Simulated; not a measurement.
CuCl (zinc blende, F-43m), a = b = c = 5.2900 Å, α = β = γ = 90.00°; the cell used has 2 atoms.

A property workflow with plane-wave PAW PBEsol, all on one shared machine, so costs are rough. They are CPU times relative to one bare SCF run on the 9×9×9 mesh. Most of their spread comes from the kind of step, since the meshes are similar.

| step | k-mesh, cutoff | relative cost |
|---|---|---|
| first relaxation (coarse mesh) | 8×8×8, 420 eV | 4 |
| final relaxation | 9×9×9, 420 eV | ___ |
| SCF, bands and DOS | 9×9×9, 420 eV | ___ |
| effective masses | 9×9×9, 420 eV | 1 |
| optical spectrum (independent particles) | 8×8×8, 420 eV | ___ |
| HSE06 SCF and levels | 7×7×7, 420 eV | 60 |
| elastic tensor (finite strains) | 9×9×9, 420 eV | 40 |
| ε∞, Born charges and Raman response (DFPT) | 9×9×9, 420 eV | 100 |
| six volumes for the equation of state | 9×9×9, 420 eV | 6 |

### Question
Estimate the withheld costs.

### Answer

- final relaxation, relative cost: 4
- optical spectrum (independent particles), relative cost: 10
- SCF, bands and DOS, relative cost: 5

What the dearer levels buy for the gap (measured 3.39 eV: 0 K or low temperature; 2 K; as given in arXiv:1206.3780):

| level | k-mesh, cutoff | gap (eV) | cost per irreducible k-point (with the extra band points) | miss (eV) |
|---|---|---|---|---|
| PBEsol | 9×9×9, 420 eV | 0.55 | 1 | -2.84 |
| HSE06 | 7×7×7, 420 eV | 2.46 | 100 | -0.93 |

The cheapest level within 30 % of the measured gap is HSE06.

Two routes to the bulk modulus. The equation of state gives 62.7 GPa at cost 6; the elastic tensor gives K_Reuss = 62.8 GPa at cost 40, with the shear constants besides. The equation of state is cheaper. The moduli differ by 0.1 %.

Two routes to ε∞ (mean of the diagonal, meshes as listed). Independent particles give 5.93 at cost 10; DFPT with local fields gives 5.59 at cost 100 (that cost also covers Born charges and the Raman response); measured 3.61. With so small a PBEsol gap, direct at Γ, ε∞ depends strongly on the k-mesh. The two meshes differ, so the difference between the routes can't be put down to local fields alone.

The cell was relaxed with PBEsol under the symmetry of its start. No spin polarisation was allowed.

Potentials: the later of the program's two PAW sets.
